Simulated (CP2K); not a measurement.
# NClO (SMILES O=NCl) at AM1

What is the vertical ionisation energy of NClO at AM1? 

The results are computed with CP2K 2026.2.

7 further runs of the same task are left out: 7 that didn't finish.

**Measured values to compare with.**

From NIST CCCBDB, for the gas: dipole moment 1.9 D.

How close the calculation comes is told below.

### 1 The structure to begin with

NClO has 3 atoms, charge 0, and is taken as a singlet. As SMILES, `O=NCl`. The shape is that of a PBE0-D4/def2-TZVP optimisation.

Bond lengths: O1–N2 1.127 Å, N2–Cl3 1.944 Å. Angles: O1–N2–Cl3 113.9°.

### 2 A single-point energy at AM1

The input, mol.inp:

```
&GLOBAL
   PROJECT_NAME mol
   RUN_TYPE ENERGY
   PRINT_LEVEL MEDIUM
&END GLOBAL

&FORCE_EVAL
   METHOD QUICKSTEP
   &DFT
      CHARGE 0
      MULTIPLICITY 1
      ! Quickstep
      &QS
         METHOD AM1
         EPS_DEFAULT 1.0E-10
         &SE
            &COULOMB
               CUTOFF [angstrom] 50
               RC_RANGE [angstrom] 0
            &END COULOMB
            &EXCHANGE
               CUTOFF [angstrom] 50
               RC_RANGE [angstrom] 0
            &END EXCHANGE
         &END SE
      &END QS
      ! cluster boundary conditions
      &POISSON
         PERIODIC NONE
         POISSON_SOLVER ANALYTIC
      &END POISSON
      ! self-consistent field
      &SCF
         SCF_GUESS ATOMIC
         EPS_SCF 1.0E-06
         MAX_SCF 150
         ADDED_MOS 2
         &DIAGONALIZATION
            ALGORITHM STANDARD
         &END DIAGONALIZATION
         &MIXING
            METHOD DIRECT_P_MIXING
            ALPHA 0.4
         &END MIXING
      &END SCF
      ! extra output
      &PRINT
         &MOMENTS
            PERIODIC F
            REFERENCE COM
            MAX_MOMENT 1
         &END MOMENTS
         &MO ON
            ENERGIES T
            OCCUPATION_NUMBERS T
            NDIGITS 6
            &EACH
               QS_SCF 0
            &END EACH
            ADD_LAST NUMERIC
         &END MO
         &HIRSHFELD OFF
         &END HIRSHFELD
      &END PRINT
   &END DFT
   &SUBSYS
      ! box in angstrom
      &CELL
         ABC [angstrom] 12.1 11.5 11
         PERIODIC NONE
      &END CELL
      &COORD
         UNIT bohr
         O      1.8898773    -0.6393510     0.9710925
         N      0.0983602    -1.1329853    -0.0677278
         Cl    -1.9882375     1.7723741    -0.9033647
      &END COORD
      &TOPOLOGY
         &CENTER_COORDINATES
         &END CENTER_COORDINATES
      &END TOPOLOGY
   &END SUBSYS
&END FORCE_EVAL
```

Run with:

```console
$ OMP_NUM_THREADS=1 cp2k.psmp -i mol.inp > mol.out 2>&1
```

Standard output:

```text
CP2K| version string:                                       CP2K version 2026.2
[...]
 GLOBAL| Method name                                                        CP2K
[...]
 GLOBAL| Run type                                                         ENERGY
[...]
                             - Atoms:                                          3
[...]
                             - Spherical basis functions:                     12
[...]
 Number of electrons:                                                         18
[...]
     1 P_Mix/Diag. 0.40E+00    0.0     0.72764934       -30.0098097244 -3.00E+01
[...]
    16 DIIS/Diag.  0.13E-06    0.0     0.00000021       -33.0310288567 -4.12E-12
  *** SCF run converged in    16 steps ***
  Core-core repulsion energy [eV]:                            756.88067174063349
  Core Hamiltonian energy [eV]:                             -1474.45745412546944
  Two-electron integral energy [eV]:                         -362.48644602435479
  Electronic energy [eV]:                                   -1655.70067713764706
  Total energy [eV]:                                         -898.82000539701346
  Atomic reference energy [eV]:                               899.44568515287790
  Heat of formation [kcal/mol]:                                14.42851908073269
[...]
 SE_DIPOLE| Moment [Debye]         -1.55593723       1.73205407      -0.66983831
 SE_DIPOLE| Derivative [a.u.]       0.00000000       0.00000000       0.00000000
 ENERGY| Total FORCE_EVAL ( QS ) energy [hartree]            -33.031028856713299
[...]
```

Run time: 0.9 s. Hardware: 1 thread of Intel Xeon 6975P-C (Granite Rapids), shared host; peak memory 0.18 GiB.

### 3 The doublet cation, same level

The input, qs.inp:

```
&global
  project_name qs
  run_type ENERGY
  print_level MEDIUM
&end global

&force_eval
  method Quickstep
  &dft
    charge 1
    multiplicity 2
    unrestricted_kohn_sham T
    &qs
      method AM1
      eps_default 1.0E-10
      &se
        &coulomb
          cutoff [angstrom] 50
          rc_range [angstrom] 0
        &end coulomb
        &exchange
          cutoff [angstrom] 50
          rc_range [angstrom] 0
        &end exchange
      &end se
    &end qs
    ! cluster boundary conditions
    &poisson
      periodic NONE
      poisson_solver ANALYTIC
    &end poisson
    ! self-consistent field
    &scf
      scf_guess ATOMIC
      eps_scf 1.0E-06
      max_scf 150
      added_mos 2
      &diagonalization
        algorithm STANDARD
      &end diagonalization
      &mixing
        method DIRECT_P_MIXING
        alpha 0.4
      &end mixing
    &end scf
    ! extra output
    &print
      &moments
        periodic F
        reference COM
        max_moment 1
      &end moments
      &mo ON
        energies T
        occupation_numbers T
        ndigits 6
        &each
          qs_scf 0
        &end each
        add_last NUMERIC
      &end mo
      &hirshfeld OFF
      &end hirshfeld
    &end print
  &end dft
  ! atoms, cell and kinds
  &subsys
    &cell
      abc [angstrom] 12.1 11.5 11
      periodic NONE
    &end cell
    &coord
      UNIT bohr
      O      1.8898773    -0.6393510     0.9710925
      N      0.0983602    -1.1329853    -0.0677278
      Cl    -1.9882375     1.7723741    -0.9033647
    &end coord
    &topology
      &center_coordinates
      &end center_coordinates
    &end topology
  &end subsys
&end force_eval
```

Run with:

```console
$ OMP_NUM_THREADS=1 cp2k.psmp qs.inp > qs.out
```

Standard output:

```text
CP2K| version string:                                       CP2K version 2026.2
[...]
 GLOBAL| Method name                                                        CP2K
[...]
 GLOBAL| Run type                                                         ENERGY
[...]
                             - Atoms:                                          3
[...]
                             - Spherical basis functions:                     12
[...]
 Number of electrons:                                                          9
[...]
     1 P_Mix/Diag. 0.40E+00    0.0     0.38947213       -29.2959265062 -2.93E+01
[...]
    48 DIIS/Diag.  0.13E-06    0.0     0.00000077       -32.6243970354 -7.53E-13
  *** SCF run converged in    48 steps ***
  Core-core repulsion energy [eV]:                            756.88067174063349
  Core Hamiltonian energy [eV]:                             -1399.83541833070694
  Two-electron integral energy [eV]:                         -489.60048846000365
  Electronic energy [eV]:                                   -1644.63566256070862
  Total energy [eV]:                                         -887.75499082007514
  Atomic reference energy [eV]:                               899.44568515287790
  Heat of formation [kcal/mol]:                               269.59383720957811
[...]
 SE_DIPOLE| Moment [Debye]         -0.79877514       0.98539221      -0.33353029
 SE_DIPOLE| Derivative [a.u.]       0.00000000       0.00000000       0.00000000
 ENERGY| Total FORCE_EVAL ( QS ) energy [hartree]            -32.624397035440737
[...]
```

Wall time 0.94 s (1 thread of Intel Xeon 6975P-C (Granite Rapids), shared host); peak memory 0.18 GiB.

### 4 Outcome

Level: AM1.

| quantity | value |
| --- | --- |
| singlet NClO: total energy | -33.03103 Eh |
| singlet NClO: dipole moment | 2.42 D |
| singlet NClO: HOMO energy | -11.57 eV |
| singlet NClO: LUMO energy | -1.45 eV |
| singlet NClO: HOMO–LUMO gap | 10.12 eV |
| singlet NClO: heat of formation | 14.4 kcal/mol |
| doublet cation: total energy | -32.62440 Eh |
| doublet cation: HOMO energy (highest over α and β) | -19.13 eV |
| doublet cation: LUMO energy (lowest over α and β) | -10.44 eV |
| doublet cation: heat of formation | 269.6 kcal/mol |
| vertical ionisation energy (to the doublet cation) | 11.065 eV |

**Reading.** The vertical ionisation energy comes to 11.07 eV (1068 kJ/mol). The measured dipole moment is 1.90 D (NIST CCCBDB); the computed value is 0.52 D (28 %) too high.
